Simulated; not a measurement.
**C₃H₇NO: one species, many methods**

How much do the methods differ for C₃H₇NO? The plan is to run it at one geometry with functionals of several rungs and with coupled cluster. The yardstick is the atomisation energy at the CCSD(T) limit.

The runs use an electronic-structure code, Gaussian basis; functionals in def2-TZVPP, the program's frozen cores in correlated methods.

Plan: LDA (SPW92), PBE-D4, revPBE-D4, BLYP-D4, r2SCAN-D4, B97M-V, PBE0-D4, B3LYP-D4, r2SCANh-D4, r2SCAN0-D4, HSE06-D4, BHLYP-D4, CAM-B3LYP-D4, LC-ωPBE, ωB97X-V, ωB97M-V, B2PLYP, PBE-QIDH; CCSD(T)/def2-SVP; CCSD(T)/def2-TZVPP; MP2/def2-QZVPP; extrapolation to the limit; RPA on PBE.

## Step 1: The relaxed structure

The geometry comes from an earlier relaxation with PBE0-D4 in a triple-zeta def2 set; it is a stationary point, not always the lowest conformer.

SMILES `CCC(N)=O`, 12 atoms, charge 0, spin multiplicity 1.

Atoms are counted from 1 here; the program's logs count them from 0.

Bond lengths: C1–C2 1.515 Å, C1–H6 1.092 Å, C1–H7 1.090 Å, C1–H8 1.091 Å, C2–C3 1.516 Å, C2–H9 1.095 Å, C2–H10 1.097 Å, C3–N4 1.358 Å, C3–O5 1.212 Å, N4–H11 1.003 Å, N4–H12 1.005 Å. Angles: C2–C1–H6 110.7°, C2–C1–H7 110.5°, C2–C1–H8 111.0°, H6–C1–H7 108.8°, H6–C1–H8 108.3°, H7–C1–H8 107.3°, C1–C2–C3 112.5°, C1–C2–H9 111.2°, C1–C2–H10 110.4°, C3–C2–H9 109.5°, C3–C2–H10 106.8°, H9–C2–H10 106.1°, C2–C3–N4 114.9°, C2–C3–O5 123.0°, N4–C3–O5 122.1°, C3–N4–H11 122.1°, C3–N4–H12 118.5°, H11–N4–H12 119.3°.

## Step 2: LDA

This LDA is Slater exchange with PW92 correlation.

in.yaml reads:

```yaml
crystal:
  periodic: [false, false, false]
  atoms:
    - {symbol: C, position_ang: [-0.476003, 1.606654, -0.210511]}
    - {symbol: C, position_ang: [-0.120145, 0.321412, 0.507641]}
    - {symbol: C, position_ang: [0.437704, -0.732495, -0.429212]}
    - {symbol: N, position_ang: [0.414165, -1.999664, 0.058284]}
    - {symbol: O, position_ang: [0.888764, -0.471965, -1.523767]}
    - {symbol: H, position_ang: [-0.803555, 2.368161, 0.499707]}
    - {symbol: H, position_ang: [0.384356, 1.986517, -0.761380]}
    - {symbol: H, position_ang: [-1.278094, 1.442796, -0.932344]}
    - {symbol: H, position_ang: [-0.984579, -0.085680, 1.042313]}
    - {symbol: H, position_ang: [0.647517, 0.508672, 1.267938]}
    - {symbol: H, position_ang: [0.061716, -2.212256, 0.972568]}
    - {symbol: H, position_ang: [0.828153, -2.732153, -0.491227]}
basis:
  gaussian: {orbitals: def2-TZVPP}
hamiltonian: {xc: lda}
output: {orbitals: {seedname: orbitals}}
```

Command:

```bash
dft run in.yaml --threads 4 --pin off --events-out ev --progress --plain --max-ram 10444MiB
```

The runs that follow: PBE-D4 (GGA); revPBE-D4 (GGA); BLYP-D4 (GGA); r2SCAN-D4 (meta-GGA); B97M-V (meta-GGA); PBE0-D4 (hybrid); B3LYP-D4 (hybrid); r2SCANh-D4 (hybrid); r2SCAN0-D4 (hybrid); HSE06-D4 (hybrid); BHLYP-D4 (hybrid); CAM-B3LYP-D4 (range-separated); LC-ωPBE (range-separated); ωB97X-V (range-separated); ωB97M-V (range-separated); B2PLYP (double hybrid); PBE-QIDH (double hybrid); CCSD(T) in def2-SVP; CCSD(T) in def2-TZVPP; MP2 in def2-QZVPP; RPA on PBE orbitals.

**Question.** What will the summary of the whole plan be? Wanted: atomisation energy, CCSD(T)/CBS; farthest beyond LDA; mean size of error, GGA; mean size of error, meta-GGA; mean size of error, hybrid; mean size of error, range-separated; mean size of error, double hybrid; gap, smallest and largest; T1 diagnostic.

**Answer**, as computed:

```
                               quantity                                                                value
        atomisation energy, CCSD(T)/CBS                                                      1161.5 kcal/mol
functionals within 5.8 kcal/mol (0.5 %)  r2SCAN-D4, B97M-V, B3LYP-D4, r2SCANh-D4, LC-ωPBE, ωB97X-V, PBE-QIDH
                    farthest beyond LDA                                              PBE-D4 (+36.8 kcal/mol)
                mean size of error, GGA                                                        16.9 kcal/mol
           mean size of error, meta-GGA                                                         4.0 kcal/mol
             mean size of error, hybrid                                                        13.5 kcal/mol
    mean size of error, range-separated                                                         6.5 kcal/mol
      mean size of error, double hybrid                                                         5.8 kcal/mol
              gap, smallest and largest                            5.28 eV (LDA (SPW92)), 12.99 eV (LC-ωPBE)
                          T1 diagnostic                                                               0.0134
triples share of the correlation energy                                                                4.0 %
```

**Reading.** The LDA atomisation energy is off by 183.9 kcal/mol (16 %): it overbinds. PBE-D4 is off by +36.8 kcal/mol. Double hybrids carry the basis error of their MP2 part in triple zeta, and no dispersion term here, so their miss is partly the set-up's. The rungs meta-GGA, double hybrid miss on average by less than the doubt on the reference (5.8 kcal/mol), so they tie. The reference freezes the cores and leaves out relativity and excitations past (T), so misses under about 5.8 kcal/mol can't be ranked. Hartree-Fock recovers 72 % of the binding; the rest is correlation. CCSD(T) in def2-SVP is off by -53.8 kcal/mol, more than most functionals: a good method in a small basis is no reference. Orbital gaps span 5.3 to 13.0 eV; exact exchange widens them. Against the measured enthalpy of formation, CCSD(T)/CBS is off by +2.7 kcal/mol and PBE-D4 by -34.1 kcal/mol. Left out at every level are anharmonicity, which would lower the calculated values a little, and the spin-orbit lowering of the C, O atoms, which would raise them a little; core-valence correlation, missing in the reference, would lower it.

**Sources of the measured values.**

CRC Handbook of Chemistry and Physics reports, for the gas of C3H7NO at 298.15 K: enthalpy of formation -259 kJ/mol.

Run times: 23 of the runs behind this (inputs of 12 atoms) took 1.1 s to 2.5 min of wall time each (median 4.1 s), on 4 threads of Arm Neoverse V1. Of these: BLYP-D4/def2-TZVPP single point, 1.8 s; PBE-D4/def2-TZVPP single point, 2.2 s; B3LYP-D4/def2-TZVPP single point, 3.8 s; r2SCAN0-D4/def2-TZVPP single point, 4.2 s; wB97M-V/def2-TZVPP single point, 9 s; CCSD(T)/def2-TZVPP single point, 2.5 min. Each time covers all that its run computed. The hosts were shared, and the program was a development build.
